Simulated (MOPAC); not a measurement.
MOPAC input (PM7):

```
PM7 FORCE THERMO(298,298) PRECISE LET UHF MS=0.5 GEO-OK AUX(PRECISION=9) THREADS=1
FO

O    -0.00000000 1   -0.00000000 1   -0.73035033 1
F    -0.00000000 1   -0.00000000 1    0.65099851 1
```

Output:

```
 *******************************************************************************
 **                                                                           **
 **                              MOPAC v23.2.5                                **
 **                                                                           **
 *******************************************************************************
 ** MOPAC's Digital Object Identifier: https://doi.org/10.5281/zenodo.6511958 **
 **                                                                           **
 ** Please cite the open-source release paper for use of this MOPAC version:  **
 ** J. E. Moussa and J. J. P. Stewart (2026)                                  **
 ** MOPAC: An open-source semiempirical molecular orbital program             **
 ** J. Open Source Softw., 11(119), 8025, https://doi.org/10.21105/joss.08025 **
 *******************************************************************************

                              PM7 CALCULATION RESULTS

 *******************************************************************************
 *  PM7        - The PM7 Hamiltonian to be used
 *  GEO-OK     - OVERRIDE INTERATOMIC DISTANCE AND OTHER SAFETY CHECKS
 *  UHF        - UNRESTRICTED HARTREE-FOCK CALCULATION
 *  MS=        - IN MECI, MAGNETIC COMPONENT OF SPIN =  0.5
 *  LET        - OVERRIDE SOME SAFETY CHECKS
 *  PRECISE    - TIGHTER CRITERIA TO BE USED
 *  FORCE      - FORCE CALCULATION SPECIFIED
 *  AUX        - OUTPUT AUXILIARY INFORMATION
 *  THERMO     - THERMODYNAMIC QUANTITIES TO BE CALCULATED
 *******************************************************************************
PM7 FORCE THERMO(298,298) PRECISE LET UHF MS=0.5 GEO-OK AUX(PRECISION=9) THREADS=1
 FO

   ATOM   CHEMICAL          X               Y               Z
  NUMBER   SYMBOL      (ANGSTROMS)     (ANGSTROMS)     (ANGSTROMS)

     1       O         -0.00000000  *  -0.00000000  *  -0.73035033  *
     2       F         -0.00000000  *  -0.00000000  *   0.65099851  *

          CARTESIAN COORDINATES

    NO.       ATOM           X           Y           Z

     1         O         -0.0000     -0.0000     -0.7304
     2         F         -0.0000     -0.0000      0.6510

 General Reference for PM7:
 "Optimization of Parameters for Semiempirical Methods VI: More Modifications to the
 NDDO Approximations and Re-optimization of Parameters", J. J. P. Stewart, J. Mol. Mod., 1:32, 19 (2013)
 https://link.springer.com/article/10.1007/s00894-012-1667-x

           Empirical Formula: O F  =     2 atoms

      MOLECULAR POINT GROUP   :   C*v

          UHF CALCULATION, NO. OF ALPHA ELECTRONS =    7
                           NO. OF BETA  ELECTRONS =    6

          HEAT OF FORMATION =      32.282119 KCALS/MOLE

          CARTESIAN COORDINATE DERIVATIVES

   NUMBER  ATOM         X            Y            Z

     1       O      0.000928     0.000000     0.000000
     2       F     -0.000928     0.000000     0.000000

 DIPOLE           X         Y         Z       TOTAL
 POINT-CHG.    -0.085     0.000     0.000     0.085
 HYBRID        -0.030    -0.000    -0.000     0.030
 SUM           -0.115    -0.000     0.000     0.115

          GRADIENT NORM =   0.00131

          MOLECULAR WEIGHT =   35.00

          ROTATIONAL CONSTANTS IN CM(-1)

          A =    0.00000000   B =    1.01720804   C =    1.01720804

           PRINCIPAL MOMENTS OF INERTIA IN UNITS OF 10**(-40)*GRAM-CM**2

          A =        0.0000   B =       27.5192   C =       27.5192

          ORIENTATION OF MOLECULE IN FORCE CALCULATION

    NO.       ATOM         X         Y         Z

     1          O      -0.7499    0.0000    0.0000
     2          F       0.6315    0.0000   -0.0000

    FIRST DERIVATIVES WILL BE USED IN THE CALCULATION OF SECOND DERIVATIVES

    FOR POINT-GROUP C*v  THERE ARE  84 UNIQUE SYMMETRY FUNCTIONS.

(To convert to Hartree/Bohr^2, multiply by (10^(-21) x N x a0^2)/(4.184 x 627.51) =  0.0642)

           FORCE MATRIX IN MILLIDYNES/ANGSTROM

                  O  1       F  2
 ------------------------------
     O    1   7.467113
     F    2   7.466887   7.466661

          HEAT OF FORMATION =      32.282119 KCALS/MOLE

          ZERO POINT ENERGY       1.727 KCAL/MOL

           NORMAL COORDINATE ANALYSIS (Total motion = 1 Angstrom)

   Root No.       1

                 1 Sig

                1208.0

           1    0.5428
           2   -0.0000
           3   -0.0000
           4   -0.4572
           5    0.0000
           6    0.0000

           MASS-WEIGHTED COORDINATE ANALYSIS (NORMAL COORDINATES)

   Root No.       1

                 1 Sig

                1208.0

           1    0.7368
           2   -0.0000
           3   -0.0000
           4   -0.6761
           5    0.0000
           6    0.0000

          DESCRIPTION OF VIBRATIONS

 VIBRATION          1    1Sig        ATOM PAIR     ENERGY CONTRIBUTION    RADIAL
 FREQUENCY          1207.97         O 1 -- F 2        +100.0% (100.0%)    100.0%
 TRANSITION DIPOLE   0.6709
 TRAVEL (Ang.)       0.0802
 REDUCED MASS        8.6852
 EFFECTIVE MASS     17.3385
 FORCE CONSTANT      7.4669

      SYMMETRY NUMBER FOR POINT-GROUP C*v =  1

          SYSTEM IS A GROUND STATE

 FO

          MOLECULE IS LINEAR

          THERE ARE  1 GENUINE VIBRATIONS IN THIS SYSTEM
          THIS THERMODYNAMICS CALCULATION IS LIMITED TO
          MOLECULES WHICH HAVE NO INTERNAL ROTATIONS

                    CALCULATED THERMODYNAMIC PROPERTIES
                                          *
   TEMP. (K)   PARTITION FUNCTION   H.O.F.    ENTHALPY  HEAT CAPACITY ENTROPY
                                   KCAL/MOL   CAL/MOLE    CAL/K/MOL  CAL/K/MOL

 298.00  VIB.     0.1003D+01                    10.1549     0.1993     0.0399
         ROT.     0.2036D+03                   592.1869     1.9872    12.5517
         INT.     0.2042D+03                   602.3418     2.1865    12.5916
         TRA.     0.2002D+27                  1480.4672     4.9680    36.5862
         TOT.                       32.282    2082.8090     7.1545    49.1778

   *: NOTE: HEATS OF FORMATION ARE RELATIVE TO THE
            ELEMENTS IN THEIR STANDARD STATE AT 298K
              (=  Standard Enthalpy of Formation).

            Hvib:  Zero-point energy is not included.
                   frequencies of less than zero cm-1 are not included.
            Hrot = (3/2)RT
            Htra = (3/2)RT + pV = (5/2)RT

            Heat capacity is Cp, not Cv

          For more information, see: HTTP://OpenMOPAC.net/Manual/thermochemistry.html

           FORCE CONSTANT IN CARTESIAN COORDINATES (Millidynes/A)

    ATOM   CHEMICAL       X               Y               Z
   NUMBER   SYMBOL  FORCE CONSTANT  FORCE CONSTANT  FORCE CONSTANT

      1       O        7.466887        0.000513        0.000513
      2       F        7.466887        0.000513        0.000513

 **********************
 *                    *
 * JOB ENDED NORMALLY *
 *                    *
 **********************

 == MOPAC DONE ==
```
